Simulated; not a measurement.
**AlBCl (quartet): one geometry, many settings at a displaced geometry (v1)**

Aim: run AlBCl (quartet) at one geometry under a spread of methods and options, and see what each costs and gives.

Method: the settings change from run to run; program: unnamed code, Gaussian basis.

28 further runs of the same task are left out: 7 for a known fault of the program, 6 that didn't finish, 15 set aside as unsound or not needed.

### Step 1. The system

The geometry is a PBE0/def2-TZVP stationary point (not a proven minimum) with its atoms shifted at random (size 0.040 Å).

3 atoms, charge 0, spin multiplicity 4.

Atoms are counted from 1 here; the program's logs count them from 0.

Bond lengths: Al1–B2 1.941 Å, B2–Cl3 1.744 Å. Angles: Al1–B2–Cl3 177.1°.

### Step 2. MP2 on ROHF/STO-3G

The input, in.yaml:

```yaml
crystal:
  periodic: [false, false, false]
  atoms:
    - {symbol: Al, position_ang: [-0.015433, -0.009008, 1.875040]}
    - {symbol: B, position_ang: [-0.016266, -0.025151, -0.066113]}
    - {symbol: Cl, position_ang: [0.031698, 0.034159, -1.808927]}
basis:
  gaussian: {orbitals: STO-3G}
magnetization: {spin_polarized: false, initial_magnetization: 3}
correlation: {method: mp2, electrons: outside_noble_gas}
```

The run is started by

```console
> dft run in.yaml --threads 1 --pin off --events-out ev --progress --plain --max-ram 2393MiB
```

The program printed:

```text
Functional definition: HF
  name "HF"
  cite "Fock, Z. Phys. 61, 126 (1930) doi:10.1007/BF01340294"
  parent pbe
  exchange = exact_x
  correlation = 0
251 factors; integrals over basis functions are off by at most 1.5e-4 eV
mean field evaluation 1: about -19531.0149 eV, gradient 1.2e1 eV
mean field evaluation 2: about -19531.0512 eV, gradient 1.2e1 eV
mean field evaluation 4: about -19532.4524 eV, gradient 3.1e0 eV
mean field evaluation 8: about -19532.5378 eV, gradient 3.9e-3 eV
mean field evaluation 16: about -19530.9719 eV, gradient 7.5e0 eV
mean field -19532.53750070 eV, -717.8075135213 hartree, gradient 8.5e-6 eV, S^2 3.750000; 2 other end points of the search recorded, 0 dependent functions left out
mean field evaluation 32: about -19532.8750 eV, gradient 1.0e-4 eV
11 core orbitals not correlated: weight in the atoms' cores, before any rotation towards them, 1.000 or more for the frozen orbitals, at most 0.000 for the correlated occupied ones
reference -19532.53750070 eV, -717.8075135213 hartree; 8, 5 occupied and 4, 7 virtual orbitals, 251 factors
second order -1.65410210 eV of doubles, -0.17736746 eV of singles
Total energy: -19534.36897025 eV, -717.8748187860 hartree
```

It took 1.4 s on 1 thread of AMD EPYC, shared host.

### Step 3. CCSD on UHF/6-31G

The input, in.yaml:

```yaml
crystal:
  periodic: [false, false, false]
  atoms:
    - {symbol: Al, position_ang: [-0.015433, -0.009008, 1.875040]}
    - {symbol: B, position_ang: [-0.016266, -0.025151, -0.066113]}
    - {symbol: Cl, position_ang: [0.031698, 0.034159, -1.808927]}
basis:
  gaussian: {orbitals: 6-31G}
magnetization: {spin_polarized: true, initial_magnetization: 3}
correlation: {method: ccsd, electrons: outside_noble_gas}
scf: {lower_state_search: light}
output: {forces: true}
```

Launched as before.

The program printed:

```text
Functional definition: HF
  name "HF"
  cite "Fock, Z. Phys. 61, 126 (1930) doi:10.1007/BF01340294"
  parent pbe
  exchange = exact_x
  correlation = 0
404 factors; integrals over basis functions are off by at most 1.5e-4 eV
mean field evaluation 1: about -19753.0092 eV, gradient 7.9e0 eV
mean field evaluation 2: about -19753.0180 eV, gradient 7.9e0 eV
mean field evaluation 4: about -19754.3207 eV, gradient 1.4e0 eV
mean field evaluation 8: about -19754.3875 eV, gradient 1.9e-1 eV
mean field evaluation 16: about -19754.0434 eV, gradient 3.4e0 eV
mean field evaluation 32: about -19752.0851 eV, gradient 5.8e-1 eV
mean field evaluation 64: about -19752.0827 eV, gradient 2.2e-3 eV
mean field -19754.39047316 eV, -725.9604598818 hartree, gradient 1.5e-6 eV, S^2 3.759661; 4 other end points of the search recorded, 0 dependent functions left out
determinant -19754.39047316 eV, -725.9604598818 hartree, with singles and doubles -19757.78494668 eV, -726.0852044830 hartree
determinant -19752.08917170 eV, -725.8758886131 hartree, with singles and doubles -19754.93305188 eV, -725.9803992820 hartree
determinant -19752.08269638 eV, -725.8756506496 hartree, with singles and doubles -19754.92644736 eV, -725.9801565705 hartree
11 core orbitals not correlated: weight in the atoms' cores, before any rotation towards them, 1.000 or more for the frozen orbitals, at most 0.000 for the correlated occupied ones
reference -19754.39047316 eV, -725.9604598818 hartree; 8, 5 occupied and 16, 19 virtual orbitals, 404 factors
second order -2.83447878 eV of doubles, -0.00000000 eV of singles
cycle   1  -3.39478244 eV  change   -3.1e-4 eV  update   1.3e-3
cycle   2  -3.39487556 eV  change   -9.3e-5 eV  update   8.2e-4
cycle   3  -3.39501069 eV  change   -1.4e-4 eV  update   4.4e-4
cycle   4  -3.39505218 eV  change   -4.1e-5 eV  update   1.3e-4
cycle   5  -3.39519998 eV  change   -1.5e-4 eV  update   4.2e-5
cycle   6  -3.39525398 eV  change   -5.4e-5 eV  update   1.3e-5
cycle   7  -3.39525707 eV  change   -3.1e-6 eV  update   3.9e-6
cycle   8  -3.39525684 eV  change    2.2e-7 eV  update   1.9e-6
cycle   9  -3.39525686 eV  change   -1.9e-8 eV  update   4.5e-7
cycle  10  -3.39525688 eV  change   -1.8e-8 eV  update   1.6e-7
the calculation of the forces begins
Total energy: -19757.78573004 eV, -726.0852332707 hartree
Atom 0 at    -0.015433    -0.009008     1.875040 Å, force    -0.013292    -0.016071     0.530655 eV/Å
Atom 1 at    -0.016266    -0.025151    -0.066113 Å, force     0.002692     0.007158     0.401656 eV/Å
Atom 2 at     0.031698     0.034159    -1.808927 Å, force     0.010600     0.008913    -0.932311 eV/Å
Dipole moment:    -0.000786     0.002196     0.441905 e Å
```

Wall time 9.1 s (1 thread of AMD EPYC, shared host).

From the report: ⟨S²⟩ of the determinant 3.760 (pure quartet: 3.75); correlation -3.3953 eV; T1 0.023; largest double amplitude 0.10.

### Step 4. NEVPT2(5,5)/cc-pVDZ

The input, in.yaml:

```yaml
crystal:
  periodic: [false, false, false]
  atoms:
    - {symbol: Al, position_ang: [-0.015433, -0.009008, 1.875040]}
    - {symbol: B, position_ang: [-0.016266, -0.025151, -0.066113]}
    - {symbol: Cl, position_ang: [0.031698, 0.034159, -1.808927]}
basis:
  gaussian: {orbitals: cc-pVDZ}
magnetization: {spin_polarized: false, initial_magnetization: 3}
hamiltonian: {pseudopotentials: {relativity: none}}
correlation: {method: sc_nevpt2, electrons: outside_noble_gas, active_space: {window: {electrons: 5, orbitals: 5}}}
```

Same command.

The program printed:

```text
Functional definition: HF
  name "HF"
  cite "Fock, Z. Phys. 61, 126 (1930) doi:10.1007/BF01340294"
  parent pbe
  exchange = exact_x
  correlation = 0
509 factors; integrals over basis functions are off by at most 9.4e-4 eV
mean field evaluation 1: about -19755.3156 eV, gradient 9.4e0 eV
mean field evaluation 2: about -19755.3712 eV, gradient 9.5e0 eV
mean field evaluation 4: about -19756.4496 eV, gradient 1.6e0 eV
mean field evaluation 8: about -19756.5006 eV, gradient 3.6e-1 eV
mean field evaluation 16: about -19756.5081 eV, gradient 4.4e-6 eV
mean field evaluation 32: about -19756.3210 eV, gradient 1.5e0 eV
mean field -19756.50810002 eV, -726.0382812335 hartree, gradient 4.4e-6 eV, S^2 3.750000; 4 other end points of the search recorded, 0 dependent functions left out
reference -19756.50810002 eV, -726.0382812335 hartree; 19, 16 occupied and 31, 34 virtual orbitals, 509 factors
state -19756.82433861 eV, -726.0499027873 hartree
state -19756.82433861 eV, -726.0499027873 hartree; corrected -19762.85627024 eV, -726.2715721862 hartree
state -19756.79905737 eV, -726.0489737190 hartree
state -19756.79905737 eV, -726.0489737190 hartree; corrected -19762.81907605 eV, -726.2702053249 hartree
state -19756.82433861 eV, -726.0499027873 hartree; corrected -19762.85627024 eV, -726.2715721862 hartree
Total energy: -19762.85627024 eV, -726.2715721862 hartree
```

Wall time 25 s (1 thread of AMD EPYC, shared host).

From the report: 25 determinants; active occupations 1.97, 1.01, 1.00, 0.99, 0.03.

### Step 5. BCCD on ROHF/cc-pVDZ

in.yaml, as its differences from that of step 4:

```diff
@@ -9,3 +9,3 @@
 magnetization: {spin_polarized: false, initial_magnetization: 3}
-hamiltonian: {pseudopotentials: {relativity: none}}
-correlation: {method: sc_nevpt2, electrons: outside_noble_gas, active_space: {window: {electrons: 5, orbitals: 5}}}
+correlation: {method: bccd, electrons: outside_noble_gas}
+output: {forces: true}
```

The command is unchanged.

The program printed:

```text
Functional definition: HF
  name "HF"
  cite "Fock, Z. Phys. 61, 126 (1930) doi:10.1007/BF01340294"
  parent pbe
  exchange = exact_x
  correlation = 0
509 factors; integrals over basis functions are off by at most 9.4e-4 eV
mean field evaluation 1: about -19755.3156 eV, gradient 9.4e0 eV
mean field evaluation 2: about -19755.3712 eV, gradient 9.5e0 eV
mean field evaluation 4: about -19756.4496 eV, gradient 1.6e0 eV
mean field evaluation 8: about -19756.5006 eV, gradient 3.6e-1 eV
mean field evaluation 16: about -19756.5081 eV, gradient 4.4e-6 eV
mean field evaluation 32: about -19755.5779 eV, gradient 4.0e0 eV
mean field evaluation 64: about -19754.3127 eV, gradient 3.0e-2 eV
mean field evaluation 96: about -19753.0117 eV, gradient 1.7e-2 eV
mean field evaluation 128: about -19754.3123 eV, gradient 1.2e-1 eV
mean field evaluation 160: about -19753.0117 eV, gradient 3.8e-2 eV
mean field evaluation 192: about -19752.9286 eV, gradient 4.0e-1 eV
mean field -19756.50810002 eV, -726.0382812335 hartree, gradient 4.4e-6 eV, S^2 3.750000; 7 other end points of the search recorded, 0 dependent functions left out
mean field evaluation 224: about -19756.5631 eV, gradient 1.2e-1 eV
determinant -19756.50810002 eV, -726.0382812335 hartree, with singles and doubles -19763.64406418 eV, -726.3005230795 hartree
determinant -19754.31268152 eV, -725.9576010917 hartree, with singles and doubles -19761.01285171 eV, -726.2038278047 hartree
determinant -19754.30618925 eV, -725.9573625053 hartree, with singles and doubles -19761.00737841 eV, -726.2036266648 hartree
determinant -19753.01166105 eV, -725.9097894713 hartree, with singles and doubles -19760.55758568 eV, -726.1870970869 hartree
11 core orbitals not correlated: weight in the atoms' cores, before any rotation towards them, 1.000 or more for the frozen orbitals, at most 0.000 for the correlated occupied ones
reference -19756.50810002 eV, -726.0382812335 hartree; 8, 5 occupied and 31, 34 virtual orbitals, 509 factors
second order -6.36619569 eV of doubles, -0.03071698 eV of singles
cycle   1  -7.12132952 eV  change    1.5e-2 eV  update   1.0e-2
cycle   2  -7.12089376 eV  change    4.4e-4 eV  update   4.1e-3
cycle   3  -7.11997420 eV  change    9.2e-4 eV  update   2.9e-3
cycle   4  -7.11879723 eV  change    1.2e-3 eV  update   1.6e-3
cycle   5  -7.11998490 eV  change   -1.2e-3 eV  update   7.1e-4
cycle   6  -7.11995725 eV  change    2.8e-5 eV  update   2.2e-4
cycle   7  -7.11995040 eV  change    6.8e-6 eV  update   7.5e-5
cycle   8  -7.11994653 eV  change    3.9e-6 eV  update   2.9e-5
cycle   9  -7.11994309 eV  change    3.4e-6 eV  update   1.0e-5
cycle  10  -7.11994329 eV  change   -2.0e-7 eV  update   4.0e-6
cycle  11  -7.11994379 eV  change   -5.0e-7 eV  update   1.4e-6
cycle  12  -7.11994356 eV  change    2.3e-7 eV  update   4.7e-7
cycle  13  -7.11994362 eV  change   -6.2e-8 eV  update   1.8e-7
the calculation of the forces begins
Total energy: -19763.62804364 eV, -726.2999343355 hartree
Atom 0 at    -0.015433    -0.009008     1.875040 Å, force    -0.022156    -0.031842     0.225243 eV/Å
Atom 1 at    -0.016266    -0.025151    -0.066113 Å, force     0.057357     0.082274    -0.603737 eV/Å
Atom 2 at     0.031698     0.034159    -1.808927 Å, force    -0.035201    -0.050432     0.378493 eV/Å
Dipole moment:     0.002356     0.006159     0.337785 e Å
```

Run time: 30 s. Hardware: 1 thread of AMD EPYC, shared host.

From the report: correlation -7.1199 eV; largest double amplitude 0.09.

### Step 6. CCSD(T) on ROHF/cc-pVDZ

in.yaml, as its differences from that of step 5:

```diff
@@ -7,5 +7,6 @@
 basis:
-  gaussian: {orbitals: cc-pVDZ}
+  gaussian: {orbitals: cc-pVDZ, fitting: {mean_field: def2-universal-jkfit}}
 magnetization: {spin_polarized: false, initial_magnetization: 3}
-correlation: {method: bccd, electrons: outside_noble_gas}
+correlation: {method: ccsd_t, electrons: outside_noble_gas}
+accuracy: high
 output: {forces: true}
```

The command is unchanged.

The program printed:

```text
Functional definition: HF
  name "HF"
  cite "Fock, Z. Phys. 61, 126 (1930) doi:10.1007/BF01340294"
  parent pbe
  exchange = exact_x
  correlation = 0
331 factors; integrals over basis functions are off by at most 5.0e-2 eV
mean field evaluation 1: about -19755.3720 eV, gradient 9.5e0 eV
mean field evaluation 2: about -19756.3271 eV, gradient 3.3e0 eV
mean field evaluation 4: about -19756.4884 eV, gradient 7.6e-1 eV
mean field evaluation 8: about -19756.5063 eV, gradient 2.5e-6 eV
mean field evaluation 16: about -19755.5813 eV, gradient 4.0e0 eV
mean field evaluation 32: about -19754.3114 eV, gradient 2.0e-3 eV
mean field evaluation 64: about -19753.0004 eV, gradient 7.6e-4 eV
mean field evaluation 96: about -19753.0149 eV, gradient 1.7e0 eV
mean field -19756.50628368 eV, -726.0382144843 hartree, gradient 1.0e-8 eV, S^2 3.750000; 5 other end points of the search recorded, 0 dependent functions left out
determinant -19756.50628368 eV, -726.0382144843 hartree, with singles and doubles -19763.64353580 eV, -726.3005036619 hartree
determinant -19754.31142199 eV, -725.9575548048 hartree, with singles and doubles -19761.01224620 eV, -726.2038055526 hartree
determinant -19754.30492537 eV, -725.9573160585 hartree, with singles and doubles -19761.00676942 eV, -726.2036042845 hartree
determinant -19753.01067377 eV, -725.9097531895 hartree, with singles and doubles -19760.55713634 eV, -726.1870805739 hartree
11 core orbitals not correlated: weight in the atoms' cores, before any rotation towards them, 1.000 or more for the frozen orbitals, at most 0.000 for the correlated occupied ones
reference -19756.50628368 eV, -726.0382144843 hartree; 8, 5 occupied and 31, 34 virtual orbitals, 331 factors
second order -6.36726218 eV of doubles, -0.03071312 eV of singles
cycle   1  -7.13784359 eV  change   -5.9e-4 eV  update   1.8e-3
cycle   2  -7.13819470 eV  change   -3.5e-4 eV  update   1.1e-3
cycle   3  -7.13846479 eV  change   -2.7e-4 eV  update   7.0e-4
cycle   4  -7.13849374 eV  change   -2.9e-5 eV  update   2.2e-4
cycle   5  -7.13876019 eV  change   -2.7e-4 eV  update   7.5e-5
cycle   6  -7.13886592 eV  change   -1.1e-4 eV  update   2.4e-5
cycle   7  -7.13887137 eV  change   -5.4e-6 eV  update   8.5e-6
cycle   8  -7.13886726 eV  change    4.1e-6 eV  update   3.6e-6
cycle   9  -7.13886692 eV  change    3.4e-7 eV  update   1.0e-6
cycle  10  -7.13886732 eV  change   -4.0e-7 eV  update   4.0e-7
cycle  11  -7.13886765 eV  change   -3.3e-7 eV  update   1.6e-7
cycle  12  -7.13886767 eV  change   -1.8e-8 eV  update   4.9e-8
cycle  13  -7.13886770 eV  change   -3.4e-8 eV  update   2.5e-8
cycle  14  -7.13886786 eV  change   -1.6e-7 eV  update   7.8e-8
cycle  15  -7.13886788 eV  change   -1.4e-8 eV  update   2.3e-8
cycle  16  -7.13886788 eV  change    2.0e-9 eV  update   7.5e-9
cycle  17  -7.13886788 eV  change   2.3e-10 eV  update   3.2e-9
cycle  18  -7.13886787 eV  change    1.0e-9 eV  update   1.2e-9
perturbative correction -0.27547574 eV, -0.0101235467 hartree
the calculation of the forces begins
Total energy: -19763.92062730 eV, -726.3106865866 hartree
Atom 0 at    -0.015433    -0.009008     1.875040 Å, force    -0.021493    -0.029625     0.383330 eV/Å
Atom 1 at    -0.016266    -0.025151    -0.066113 Å, force     0.054690     0.077394    -0.713054 eV/Å
Atom 2 at     0.031698     0.034159    -1.808927 Å, force    -0.033197    -0.047769     0.329725 eV/Å
Dipole moment:     0.003042     0.006807     0.286765 e Å
```

It took 27 s on 1 thread of AMD EPYC, shared host.

From the report: correlation -7.4143 eV; T1 0.026; largest double amplitude 0.09.

### Step 7. CCSD(T)/cc-pVDZ

in.yaml, as its differences from that of step 6:

```diff
@@ -9,4 +9,5 @@
 magnetization: {spin_polarized: false, initial_magnetization: 3}
-correlation: {method: ccsd_t, electrons: outside_noble_gas}
+hamiltonian: {xc: {name: PBE}}
+correlation: {method: ccsd_t, electrons: valence}
 accuracy: high
-output: {forces: true}
+scf: {lower_state_search: full}
```

Same command.

The program printed:

```text
Functional definition: PBE
  name "PBE"
  cite "Perdew, Burke & Ernzerhof, Phys. Rev. Lett. 77, 3865 (1996) doi:10.1103/PhysRevLett.77.3865"
  parent pbe
  parameter kappa = 0.804
  parameter beta = 0.06672455060314922
  exchange = pbe_x(kappa = kappa, mu = beta*pi^2/3)
  correlation = pbe_c(beta = beta)
331 factors; integrals over basis functions are off by at most 5.0e-2 eV
mean field evaluation 1: about -19778.8910 eV, gradient 2.9e1 eV
mean field evaluation 2: about -19778.8920 eV, gradient 2.9e1 eV
mean field evaluation 4: about -19782.9036 eV, gradient 7.5e0 eV
mean field evaluation 8: about -19783.3963 eV, gradient 4.7e-2 eV
mean field evaluation 16: about -19783.3961 eV, gradient 6.0e-6 eV
mean field evaluation 32: about -19769.2498 eV, gradient 3.3e1 eV
mean field evaluation 64: about -19694.2505 eV, gradient 2.6e2 eV
mean field evaluation 96: about -19714.9665 eV, gradient 2.6e2 eV
mean field evaluation 128: about -19783.3699 eV, gradient 1.9e0 eV
mean field evaluation 160: about -19783.3961 eV, gradient 1.7e-5 eV
mean field evaluation 192: about -19782.1349 eV, gradient 1.3e1 eV
mean field -19783.39614559 eV, -727.0263986831 hartree, gradient 2.7e-8 eV, S^2 3.750000; 5 other end points of the search recorded, 0 dependent functions left out
mean field evaluation 224: about -19756.5314 eV, gradient 4.1e-1 eV
11 core orbitals not correlated: weight in the atoms' cores, before any rotation towards them, 1.000 or more for the frozen orbitals, at most 0.000 for the correlated occupied ones
reference -19755.89061924 eV, -726.0155892334 hartree; 8, 5 occupied and 31, 34 virtual orbitals, 331 factors
second order -6.84622258 eV of doubles, -0.34741635 eV of singles
cycle   1  -7.32488382 eV  change   -1.4e-1 eV  update   7.9e-2
cycle   2  -7.50504245 eV  change   -1.8e-1 eV  update   2.8e-2
cycle   3  -7.55935073 eV  change   -5.4e-2 eV  update   1.0e-2
cycle   4  -7.56158435 eV  change   -2.2e-3 eV  update   2.9e-3
cycle   5  -7.56169381 eV  change   -1.1e-4 eV  update   1.3e-3
cycle   6  -7.56156869 eV  change    1.3e-4 eV  update   4.3e-4
cycle   7  -7.56157264 eV  change   -3.9e-6 eV  update   1.8e-4
cycle   8  -7.56163546 eV  change   -6.3e-5 eV  update   6.9e-5
cycle   9  -7.56163903 eV  change   -3.6e-6 eV  update   3.0e-5
cycle  10  -7.56163021 eV  change    8.8e-6 eV  update   1.5e-5
cycle  11  -7.56163260 eV  change   -2.4e-6 eV  update   7.9e-6
cycle  12  -7.56163125 eV  change    1.3e-6 eV  update   2.6e-6
cycle  13  -7.56163256 eV  change   -1.3e-6 eV  update   8.6e-7
cycle  14  -7.56163241 eV  change    1.5e-7 eV  update   3.3e-7
cycle  15  -7.56163238 eV  change    2.3e-8 eV  update   1.4e-7
cycle  16  -7.56163236 eV  change    2.2e-8 eV  update   5.6e-8
cycle  17  -7.56163237 eV  change   -4.5e-9 eV  update   2.8e-8
cycle  18  -7.56163246 eV  change   -9.0e-8 eV  update   9.2e-8
cycle  19  -7.56163245 eV  change    4.5e-9 eV  update   3.5e-8
cycle  20  -7.56163246 eV  change   -4.0e-9 eV  update   1.2e-8
cycle  21  -7.56163245 eV  change    3.2e-9 eV  update   4.1e-9
cycle  22  -7.56163245 eV  change  -4.1e-10 eV  update   1.3e-9
perturbative correction -0.30868089 eV, -0.0113438135 hartree
Total energy: -19763.76093258 eV, -726.3048179142 hartree
```

Wall time 45 s (1 thread of AMD EPYC, shared host).

From the report: correlation -7.8703 eV; T1 0.020; largest double amplitude 0.08. The orbitals are Kohn-Sham ones, so correlation energy and T1 don't compare with those on Hartree-Fock orbitals.

### Step 8. All runs side by side

Where basis and cores are those of an earlier UCCSDT(Q)/cc-pVDZ run (-19763.9845 eV), and the state is the same kind, the miss against it is given.

| level | correlated | functions | energy (eV) | from UCCSDT(Q) (meV) | time |
| --- | --- | --- | --- | --- | --- |
| MP2 on ROHF/STO-3G | outside noble gas | 23 | -19534.3690 |  | 1.4 s |
| CCSD on UHF/6-31G | outside noble gas | 35 | -19757.7857 |  | 9.1 s |
| NEVPT2(5,5)/cc-pVDZ | outside noble gas | 50 | -19762.8563 |  | 25 s |
| BCCD on ROHF/cc-pVDZ | outside noble gas | 50 | -19763.6280 | 356.5 | 30 s |
| CCSD(T) on ROHF/cc-pVDZ | outside noble gas | 50 | -19763.9206 | 63.9 | 27 s |
| CCSD(T)/cc-pVDZ (on PBE orbitals) | valence | 50 | -19763.7609 | 223.6 | 45 s |

### Step 9. Summary of results

```
quantity                                    value
    runs                                        6
quickest                MP2 on ROHF/STO-3G, 1.4 s
 slowest  CCSD(T)/cc-pVDZ (on PBE orbitals), 45 s
```

In words: Total energies in different bases, with other cores or another treatment of relativity can't be set against each other. CCSD(T)/cc-pVDZ (on PBE orbitals) took 32 times as long as MP2 on ROHF/STO-3G; the jobs differ in more than the method. Among the correlated runs with a miss given, it spans +64 to +356 meV. Cores frozen from Kohn-Sham orbitals shift the total energy.
